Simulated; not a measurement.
# AlB (triplet): PBE0, B3LYP, r2SCAN0 over a scan of the distance B1–Al2, cc-pVDZ, part 2 of 3

Gaussian basis; cc-pVDZ, all electrons in the functionals.

**13. B3LYP, 1.641 Å**

Input file in.yaml:

```yaml
crystal:
  periodic: [false, false, false]
  atoms:
    - {symbol: B, position_ang: [0.000000, 0.000000, 0.000000]}
    - {symbol: Al, position_ang: [0.000000, 0.000000, 1.641000]}
basis:
  gaussian: {orbitals: cc-pVDZ}
magnetization: {spin_polarized: true, initial_magnetization: 2}
hamiltonian: {xc: {name: B3LYP}}
```

On the command line:

```console
dft run in.yaml --threads 1 --pin off --events-out ev --progress --plain --max-ram 2393MiB
```

Output, cut to the lines that bear on the results:

```text
Functional definition: B3LYP
  name "B3LYP"
  cite "Stephens, Devlin, Chabalowski & Frisch, J. Phys. Chem. 98, 11623 (1994) doi:10.1021/j100096a001"
  cite "Becke, Phys. Rev. A 38, 3098 (1988) doi:10.1103/PhysRevA.38.3098"
  cite "Lee, Yang & Parr, Phys. Rev. B 37, 785 (1988) doi:10.1103/PhysRevB.37.785"
  cite "Vosko, Wilk & Nusair, Can. J. Phys. 58, 1200 (1980) doi:10.1139/p80-159"
[...]
315 factors; integrals over basis functions are off by at most 1.0e-3 eV
[...]
mean field -7266.81165669 eV, -267.0504027617 hartree, gradient 1.1e-5 eV, S^2 2.211611; 3 other end points of the search recorded, 0 dependent functions left out
reference -7266.81182303 eV, -267.0504088744 hartree; 10, 8 occupied and 22, 24 virtual orbitals, 315 factors
Total energy: -7266.81182303 eV, -267.0504088744 hartree
```

Wall time 1.6 s (1 thread of Arm Neoverse N1, shared host).

From the report: ⟨S²⟩ of the determinant 2.212 (pure triplet: 2.00).

**14. B3LYP, 1.860 Å**

Edit in.yaml of step 13 so:

```diff
@@ -4,3 +4,3 @@
     - {symbol: B, position_ang: [0.000000, 0.000000, 0.000000]}
-    - {symbol: Al, position_ang: [0.000000, 0.000000, 1.641000]}
+    - {symbol: Al, position_ang: [0.000000, 0.000000, 1.860000]}
 basis:
```

Launched as before.

Output, cut to the lines that bear on the results:

```text
Functional definition: B3LYP
  name "B3LYP"
  cite "Stephens, Devlin, Chabalowski & Frisch, J. Phys. Chem. 98, 11623 (1994) doi:10.1021/j100096a001"
  cite "Becke, Phys. Rev. A 38, 3098 (1988) doi:10.1103/PhysRevA.38.3098"
  cite "Lee, Yang & Parr, Phys. Rev. B 37, 785 (1988) doi:10.1103/PhysRevB.37.785"
  cite "Vosko, Wilk & Nusair, Can. J. Phys. 58, 1200 (1980) doi:10.1139/p80-159"
[...]
315 factors; integrals over basis functions are off by at most 1.0e-3 eV
[...]
mean field -7268.17634561 eV, -267.1005541542 hartree, gradient 5.2e-6 eV, S^2 2.128012; 3 other end points of the search recorded, 0 dependent functions left out
reference -7268.17651494 eV, -267.1005603772 hartree; 10, 8 occupied and 22, 24 virtual orbitals, 315 factors
Total energy: -7268.17651494 eV, -267.1005603772 hartree
```

Run time: 1.6 s. Hardware: 1 thread of Arm Neoverse N1, shared host.

From the report: ⟨S²⟩ of the determinant 2.128 (pure triplet: 2.00).

**15. B3LYP, 2.023 Å**

Edit in.yaml of step 14 so:

```diff
@@ -4,3 +4,3 @@
     - {symbol: B, position_ang: [0.000000, 0.000000, 0.000000]}
-    - {symbol: Al, position_ang: [0.000000, 0.000000, 1.860000]}
+    - {symbol: Al, position_ang: [0.000000, 0.000000, 2.023407]}
 basis:
```

Launched as before.

Output, cut to the lines that bear on the results:

```text
Functional definition: B3LYP
  name "B3LYP"
  cite "Stephens, Devlin, Chabalowski & Frisch, J. Phys. Chem. 98, 11623 (1994) doi:10.1021/j100096a001"
  cite "Becke, Phys. Rev. A 38, 3098 (1988) doi:10.1103/PhysRevA.38.3098"
  cite "Lee, Yang & Parr, Phys. Rev. B 37, 785 (1988) doi:10.1103/PhysRevB.37.785"
  cite "Vosko, Wilk & Nusair, Can. J. Phys. 58, 1200 (1980) doi:10.1139/p80-159"
[...]
315 factors; integrals over basis functions are off by at most 8.9e-4 eV
[...]
mean field -7268.43203557 eV, -267.1099505870 hartree, gradient 6.9e-6 eV, S^2 2.069304; 6 other end points of the search recorded, 0 dependent functions left out
reference -7268.43220793 eV, -267.1099569212 hartree; 10, 8 occupied and 22, 24 virtual orbitals, 315 factors
Total energy: -7268.43220793 eV, -267.1099569212 hartree
```

Wall time 3.3 s (1 thread of Arm Neoverse N1, shared host).

From the report: ⟨S²⟩ of the determinant 2.069 (pure triplet: 2.00).

**16. B3LYP, 2.276 Å**

Edit in.yaml of step 15 so:

```diff
@@ -4,3 +4,3 @@
     - {symbol: B, position_ang: [0.000000, 0.000000, 0.000000]}
-    - {symbol: Al, position_ang: [0.000000, 0.000000, 2.023407]}
+    - {symbol: Al, position_ang: [0.000000, 0.000000, 2.276000]}
 basis:
```

The command is unchanged.

Output, cut to the lines that bear on the results:

```text
Functional definition: B3LYP
  name "B3LYP"
  cite "Stephens, Devlin, Chabalowski & Frisch, J. Phys. Chem. 98, 11623 (1994) doi:10.1021/j100096a001"
  cite "Becke, Phys. Rev. A 38, 3098 (1988) doi:10.1103/PhysRevA.38.3098"
  cite "Lee, Yang & Parr, Phys. Rev. B 37, 785 (1988) doi:10.1103/PhysRevB.37.785"
  cite "Vosko, Wilk & Nusair, Can. J. Phys. 58, 1200 (1980) doi:10.1139/p80-159"
[...]
315 factors; integrals over basis functions are off by at most 7.3e-4 eV
[...]
mean field -7268.47713701 eV, -267.1116080345 hartree, gradient 5.9e-6 eV, S^2 2.004471; 8 other end points of the search recorded, 0 dependent functions left out
reference -7268.47731251 eV, -267.1116144837 hartree; 10, 8 occupied and 22, 24 virtual orbitals, 315 factors
Total energy: -7268.47731251 eV, -267.1116144837 hartree
```

It took 6 s on 1 thread of Arm Neoverse N1, shared host.

From the report: ⟨S²⟩ of the determinant 2.004 (pure triplet: 2.00).

From 2.023 Å: -4.4 kJ/mol.

**17. B3LYP, 2.517 Å**

Edit in.yaml of step 16 so:

```diff
@@ -4,3 +4,3 @@
     - {symbol: B, position_ang: [0.000000, 0.000000, 0.000000]}
-    - {symbol: Al, position_ang: [0.000000, 0.000000, 2.276000]}
+    - {symbol: Al, position_ang: [0.000000, 0.000000, 2.517000]}
 basis:
```

Launched as before.

Output, cut to the lines that bear on the results:

```text
Functional definition: B3LYP
  name "B3LYP"
  cite "Stephens, Devlin, Chabalowski & Frisch, J. Phys. Chem. 98, 11623 (1994) doi:10.1021/j100096a001"
  cite "Becke, Phys. Rev. A 38, 3098 (1988) doi:10.1103/PhysRevA.38.3098"
  cite "Lee, Yang & Parr, Phys. Rev. B 37, 785 (1988) doi:10.1103/PhysRevB.37.785"
  cite "Vosko, Wilk & Nusair, Can. J. Phys. 58, 1200 (1980) doi:10.1139/p80-159"
[...]
315 factors; integrals over basis functions are off by at most 9.6e-4 eV
[...]
mean field -7268.32011028 eV, -267.1058374083 hartree, gradient 1.2e-5 eV, S^2 2.004988; 2 other end points of the search recorded, 0 dependent functions left out
reference -7268.32028853 eV, -267.1058439589 hartree; 10, 8 occupied and 22, 24 virtual orbitals, 315 factors
Total energy: -7268.32028853 eV, -267.1058439589 hartree
```

Run time: 1.9 s. Hardware: 1 thread of Arm Neoverse N1, shared host.

From the report: ⟨S²⟩ of the determinant 2.005 (pure triplet: 2.00).

From 2.023 Å: +10.8 kJ/mol.

**18. B3LYP, 2.828 Å**

Edit in.yaml of step 17 so:

```diff
@@ -4,3 +4,3 @@
     - {symbol: B, position_ang: [0.000000, 0.000000, 0.000000]}
-    - {symbol: Al, position_ang: [0.000000, 0.000000, 2.517000]}
+    - {symbol: Al, position_ang: [0.000000, 0.000000, 2.828000]}
 basis:
```

Same command.

Output, cut to the lines that bear on the results:

```text
Functional definition: B3LYP
  name "B3LYP"
  cite "Stephens, Devlin, Chabalowski & Frisch, J. Phys. Chem. 98, 11623 (1994) doi:10.1021/j100096a001"
  cite "Becke, Phys. Rev. A 38, 3098 (1988) doi:10.1103/PhysRevA.38.3098"
  cite "Lee, Yang & Parr, Phys. Rev. B 37, 785 (1988) doi:10.1103/PhysRevB.37.785"
  cite "Vosko, Wilk & Nusair, Can. J. Phys. 58, 1200 (1980) doi:10.1139/p80-159"
[...]
315 factors; integrals over basis functions are off by at most 1.1e-3 eV
[...]
mean field -7267.95864463 eV, -267.0925537907 hartree, gradient 2.1e-5 eV, S^2 2.005311; 4 other end points of the search recorded, 0 dependent functions left out
reference -7267.95882576 eV, -267.0925604474 hartree; 10, 8 occupied and 22, 24 virtual orbitals, 315 factors
Total energy: -7267.95882576 eV, -267.0925604474 hartree
```

It took 1.9 s on 1 thread of Arm Neoverse N1, shared host.

From the report: ⟨S²⟩ of the determinant 2.005 (pure triplet: 2.00).

From 2.023 Å: +45.7 kJ/mol.

**19. B3LYP, 3.196 Å**

Edit in.yaml of step 18 so:

```diff
@@ -4,3 +4,3 @@
     - {symbol: B, position_ang: [0.000000, 0.000000, 0.000000]}
-    - {symbol: Al, position_ang: [0.000000, 0.000000, 2.828000]}
+    - {symbol: Al, position_ang: [0.000000, 0.000000, 3.196000]}
 basis:
```

Same command.

Output, cut to the lines that bear on the results:

```text
Functional definition: B3LYP
  name "B3LYP"
  cite "Stephens, Devlin, Chabalowski & Frisch, J. Phys. Chem. 98, 11623 (1994) doi:10.1021/j100096a001"
  cite "Becke, Phys. Rev. A 38, 3098 (1988) doi:10.1103/PhysRevA.38.3098"
  cite "Lee, Yang & Parr, Phys. Rev. B 37, 785 (1988) doi:10.1103/PhysRevB.37.785"
  cite "Vosko, Wilk & Nusair, Can. J. Phys. 58, 1200 (1980) doi:10.1139/p80-159"
[...]
315 factors; integrals over basis functions are off by at most 7.1e-4 eV
[...]
mean field -7267.52037236 eV, -267.0764475821 hartree, gradient 1.3e-5 eV, S^2 2.005093; 5 other end points of the search recorded, 0 dependent functions left out
reference -7267.52055819 eV, -267.0764544111 hartree; 10, 8 occupied and 22, 24 virtual orbitals, 315 factors
Total energy: -7267.52055819 eV, -267.0764544111 hartree
```

It took 2.2 s on 1 thread of Arm Neoverse N1, shared host.

From the report: ⟨S²⟩ of the determinant 2.005 (pure triplet: 2.00).

From 2.023 Å: +88.0 kJ/mol.

**20. B3LYP, 3.782 Å**

Edit in.yaml of step 19 so:

```diff
@@ -4,3 +4,3 @@
     - {symbol: B, position_ang: [0.000000, 0.000000, 0.000000]}
-    - {symbol: Al, position_ang: [0.000000, 0.000000, 3.196000]}
+    - {symbol: Al, position_ang: [0.000000, 0.000000, 3.782000]}
 basis:
```

Same command.

Output, cut to the lines that bear on the results:

```text
Functional definition: B3LYP
  name "B3LYP"
  cite "Stephens, Devlin, Chabalowski & Frisch, J. Phys. Chem. 98, 11623 (1994) doi:10.1021/j100096a001"
  cite "Becke, Phys. Rev. A 38, 3098 (1988) doi:10.1103/PhysRevA.38.3098"
  cite "Lee, Yang & Parr, Phys. Rev. B 37, 785 (1988) doi:10.1103/PhysRevB.37.785"
  cite "Vosko, Wilk & Nusair, Can. J. Phys. 58, 1200 (1980) doi:10.1139/p80-159"
[...]
315 factors; integrals over basis functions are off by at most 4.3e-4 eV
[...]
mean field -7267.00827152 eV, -267.0576282232 hartree, gradient 8.7e-6 eV, S^2 2.006663; 13 other end points of the search recorded, 0 dependent functions left out
reference -7267.00846833 eV, -267.0576354558 hartree; 10, 8 occupied and 22, 24 virtual orbitals, 315 factors
Total energy: -7267.00846833 eV, -267.0576354558 hartree
```

Wall time 7 s (1 thread of Arm Neoverse N1, shared host).

From the report: ⟨S²⟩ of the determinant 2.007 (pure triplet: 2.00).

From 2.023 Å: +137.4 kJ/mol.

**21. B3LYP, 4.342 Å**

Edit in.yaml of step 20 so:

```diff
@@ -4,3 +4,3 @@
     - {symbol: B, position_ang: [0.000000, 0.000000, 0.000000]}
-    - {symbol: Al, position_ang: [0.000000, 0.000000, 3.782000]}
+    - {symbol: Al, position_ang: [0.000000, 0.000000, 4.342000]}
 basis:
```

Same command.

Output, cut to the lines that bear on the results:

```text
Functional definition: B3LYP
  name "B3LYP"
  cite "Stephens, Devlin, Chabalowski & Frisch, J. Phys. Chem. 98, 11623 (1994) doi:10.1021/j100096a001"
  cite "Becke, Phys. Rev. A 38, 3098 (1988) doi:10.1103/PhysRevA.38.3098"
  cite "Lee, Yang & Parr, Phys. Rev. B 37, 785 (1988) doi:10.1103/PhysRevB.37.785"
  cite "Vosko, Wilk & Nusair, Can. J. Phys. 58, 1200 (1980) doi:10.1139/p80-159"
[...]
315 factors; integrals over basis functions are off by at most 3.3e-4 eV
[...]
mean field -7266.80639580 eV, -267.0502094273 hartree, gradient 4.9e-6 eV, S^2 2.006372; 12 other end points of the search recorded, 0 dependent functions left out
reference -7266.80660801 eV, -267.0502172259 hartree; 10, 8 occupied and 22, 24 virtual orbitals, 315 factors
Total energy: -7266.80660801 eV, -267.0502172259 hartree
```

Wall time 8 s (1 thread of Arm Neoverse N1, shared host).

From the report: ⟨S²⟩ of the determinant 2.006 (pure triplet: 2.00).

From 2.023 Å: +156.8 kJ/mol.

**22. B3LYP, 5.406 Å**

Edit in.yaml of step 21 so:

```diff
@@ -4,3 +4,3 @@
     - {symbol: B, position_ang: [0.000000, 0.000000, 0.000000]}
-    - {symbol: Al, position_ang: [0.000000, 0.000000, 4.342000]}
+    - {symbol: Al, position_ang: [0.000000, 0.000000, 5.406000]}
 basis:
```

Same command.

Output, cut to the lines that bear on the results:

```text
Functional definition: B3LYP
  name "B3LYP"
  cite "Stephens, Devlin, Chabalowski & Frisch, J. Phys. Chem. 98, 11623 (1994) doi:10.1021/j100096a001"
  cite "Becke, Phys. Rev. A 38, 3098 (1988) doi:10.1103/PhysRevA.38.3098"
  cite "Lee, Yang & Parr, Phys. Rev. B 37, 785 (1988) doi:10.1103/PhysRevB.37.785"
  cite "Vosko, Wilk & Nusair, Can. J. Phys. 58, 1200 (1980) doi:10.1139/p80-159"
[...]
315 factors; integrals over basis functions are off by at most 3.5e-4 eV
[...]
mean field -7266.67022050 eV, -267.0452050775 hartree, gradient 6.4e-6 eV, S^2 2.006359; 14 other end points of the search recorded, 0 dependent functions left out
reference -7266.67044602 eV, -267.0452133649 hartree; 10, 8 occupied and 22, 24 virtual orbitals, 315 factors
Total energy: -7266.67044602 eV, -267.0452133649 hartree
```

Run time: 12 s. Hardware: 1 thread of Arm Neoverse N1, shared host.

From the report: ⟨S²⟩ of the determinant 2.006 (pure triplet: 2.00).

From 2.023 Å: +170.0 kJ/mol.

**23. B3LYP, 6.908 Å**

Edit in.yaml of step 22 so:

```diff
@@ -4,3 +4,3 @@
     - {symbol: B, position_ang: [0.000000, 0.000000, 0.000000]}
-    - {symbol: Al, position_ang: [0.000000, 0.000000, 5.406000]}
+    - {symbol: Al, position_ang: [0.000000, 0.000000, 6.908000]}
 basis:
```

Same command.

Output, cut to the lines that bear on the results:

```text
Functional definition: B3LYP
  name "B3LYP"
  cite "Stephens, Devlin, Chabalowski & Frisch, J. Phys. Chem. 98, 11623 (1994) doi:10.1021/j100096a001"
  cite "Becke, Phys. Rev. A 38, 3098 (1988) doi:10.1103/PhysRevA.38.3098"
  cite "Lee, Yang & Parr, Phys. Rev. B 37, 785 (1988) doi:10.1103/PhysRevB.37.785"
  cite "Vosko, Wilk & Nusair, Can. J. Phys. 58, 1200 (1980) doi:10.1139/p80-159"
[...]
315 factors; integrals over basis functions are off by at most 1.6e-4 eV
[...]
mean field -7266.63405968 eV, -267.0438761917 hartree, gradient 2.8e-6 eV, S^2 2.006647; 11 other end points of the search recorded, 0 dependent functions left out
reference -7266.63430279 eV, -267.0438851260 hartree; 10, 8 occupied and 22, 24 virtual orbitals, 315 factors
Total energy: -7266.63430279 eV, -267.0438851260 hartree
```

Run time: 12 s. Hardware: 1 thread of Arm Neoverse N1, shared host.

From the report: ⟨S²⟩ of the determinant 2.007 (pure triplet: 2.00).

From 2.023 Å: +173.5 kJ/mol.

**24. r2SCAN0, 1.641 Å**

Input file in.yaml:

```yaml
crystal:
  periodic: [false, false, false]
  atoms:
    - {symbol: B, position_ang: [0.000000, 0.000000, 0.000000]}
    - {symbol: Al, position_ang: [0.000000, 0.000000, 1.641000]}
basis:
  gaussian: {orbitals: cc-pVDZ}
magnetization: {spin_polarized: true, initial_magnetization: 2}
hamiltonian: {xc: {name: r2SCAN0}}
```

Launched as before.

Output, cut to the lines that bear on the results:

```text
Functional definition: r2SCAN0
  name "r2SCAN0"
  cite "Bursch, Neugebauer, Ehlert & Grimme, J. Chem. Phys. 156, 134105 (2022) doi:10.1063/5.0086040"
  cite "Furness, Kaplan, Ning, Perdew & Sun, J. Phys. Chem. Lett. 11, 8208 (2020) doi:10.1021/acs.jpclett.0c02405"
  cite "Furness, Kaplan, Ning, Perdew & Sun, J. Phys. Chem. Lett. 11, 9248 (2020) doi:10.1021/acs.jpclett.0c03077"
  parent r2scan
[...]
315 factors; integrals over basis functions are off by at most 1.0e-3 eV
[...]
mean field -7264.99558459 eV, -266.9836633428 hartree, gradient 1.4e-5 eV, S^2 2.544632; 3 other end points of the search recorded, 0 dependent functions left out
reference -7264.99559362 eV, -266.9836636746 hartree; 10, 8 occupied and 22, 24 virtual orbitals, 315 factors
Total energy: -7264.99559362 eV, -266.9836636746 hartree
```

It took 6 s on 1 thread of Arm Neoverse N1, shared host.

From the report: ⟨S²⟩ of the determinant 2.545 (pure triplet: 2.00). The determinant is far from a pure spin state, so its energy mixes those of several spin states (harmless only where they are near-degenerate, as at dissociation).

(Part 2 of 3 ends here.)
